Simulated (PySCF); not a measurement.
# 1,3,5-trioxane: calculation against experiment

**Measured values to compare with.**

NIST CCCBDB Release 22 (SRD 101), experimental dipoles lists, for the gas: dipole moment (microwave Stark effect) 2.08 D.

From NIST CCCBDB Release 22 (SRD 101), experimental polarizabilities, for the gas: mean polarisability 7.02 Å³.

The results are set against them at the end.

Compound: 1,3,5-trioxane, C3H6O3.
SMILES with atom numbers: `[CH2:1]1[O:2][CH2:3][O:4][CH2:5][O:6]1` (hydrogens: H7, H8 on C1; H9, H10 on C3; H11, H12 on C5)

Structure used (GFN2-xTB), in Å, numbered top down from 1:
```xyz
12
C3H6O3 angstrom
C      1.2694    0.0193    0.3790
O      0.4020    0.9139    1.0163
C     -0.7915    1.0206    0.2936
O     -1.4043   -0.2232    0.1038
C     -0.5157   -1.1051   -0.5216
O      0.6826   -1.2371    0.1895
H      2.1342   -0.1181    1.0288
H      1.5786    0.4369   -0.6034
H     -0.5874    1.4891   -0.6932
H     -1.4750    1.6361    0.8789
H     -0.2995   -0.7472   -1.5514
H     -0.9920   -2.0857   -0.5463
```

Runs made with PySCF (gas phase, on this GFN2-xTB geometry; no spin–orbit coupling):

| level | job | basis functions |
| --- | --- | --- |
| PBE0/pcSseg-1 | shieldings, ring-centre shieldings, charges and field gradients | 132 |
| revPBE/6-31++G** | shieldings, ring-centre shieldings | 144 |
| CAM-B3LYP/def2-SVPD | 8 singlets by full TDDFT, 3 Tamm–Dancoff triplets, polarisability | 177 |
| B3LYP/pcJ-1 | spin–spin couplings from 9 perturbed nuclei, spin–dipole term left out | 222 |

All basis functions are spherical.

## Comparison

**Dipole moment.** Measured: 2.08 D (NIST CCCBDB Release 22 (SRD 101), experimental dipoles).

| level | computed (D) | computed − measured (D) | % (from the printed values) |
| --- | --- | --- | --- |
| PBE0/pcSseg-1 | 1.94 | -0.14 | -7 |
| revPBE/6-31++G** | 1.82 | -0.26 | -12 |
| CAM-B3LYP/def2-SVPD | 2.09 | +0.01 | 0 |
| B3LYP/pcJ-1 | 1.89 | -0.19 | -9 |

Closest is CAM-B3LYP/def2-SVPD (+0.01 D), furthest revPBE/6-31++G** (-0.26 D); one molecule doesn't rank methods. The computed dipoles belong to one fixed geometry; measured ones are averaged over vibrations unless marked μe. Magnitudes are compared, not signs.

**Mean polarisability.** Measured: 7.02 Å³ (NIST CCCBDB Release 22 (SRD 101), experimental polarizabilities).

```csv
level,computed (Å³),computed − measured (Å³),% (from the printed values)
CAM-B3LYP/def2-SVPD,6.99,-0.03,0
```

The computed values are static and purely electronic, with core orbitals frozen in the response (1 au = 0.148185 Å³). The table of measured values doesn't say here whether a value is static or optical, or holds a vibrational part.

The geometry is computed, not the measured one. Where a level misses, the cause wasn't examined.

Wall-clock times with 12 atoms in the input: PBE0/pcSseg-1 NMR shielding, 12 s; revPBE/6-31++G** NMR shielding, 17 s; B3LYP/pcJ-1 indirect spin-spin coupling, 24 s; TDDFT CAM-B3LYP/def2-SVPD, 25 s. They ran on one thread of AMD EPYC 7B13 (where recorded). This isn't a like-for-like benchmark. Some hosts were shared with other jobs, which can slow a run.
